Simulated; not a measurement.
Antifluorite Mg2Sn was calculated with r²SCANh (PAW).

Run with plane-wave cutoff 520 eV, 6×6×6 k mesh, Fermi–Dirac smearing 0.01 eV, scalar-relativistic PAW data made under PBE.

Response to compression and expansion:

```json
[
 {"V (Å³/atom)": "24.341", "P (GPa)": "2.70", "direct gap at Γ (eV)": "2.735", "smallest gap on the k mesh (eV)": "0.624"},
 {"V (Å³/atom)": "24.982", "P (GPa)": "1.27", "direct gap at Γ (eV)": "2.568", "smallest gap on the k mesh (eV)": "0.572"},
 {"V (Å³/atom)": "25.710", "P (GPa)": "-0.15", "direct gap at Γ (eV)": "2.385", "smallest gap on the k mesh (eV)": "0.516"},
 {"V (Å³/atom)": "26.263", "P (GPa)": "-1.10", "direct gap at Γ (eV)": "2.251", "smallest gap on the k mesh (eV)": "0.474"},
 {"V (Å³/atom)": "26.903", "P (GPa)": "-2.08", "direct gap at Γ (eV)": "2.101", "smallest gap on the k mesh (eV)": "0.428"}
]
```

The fundamental gap (0.52 eV at the equilibrium volume, on the SCF mesh) lies elsewhere than Γ–Γ.

Measured, for comparison: band gap 0.36 eV (temperature not stated, no zero-point or thermal correction, indirect, Γ–X; as tabulated in Ryu et al. (2019), arXiv:1905.06140).

Spin–orbit coupling is not included.

The program is a first-principles code.
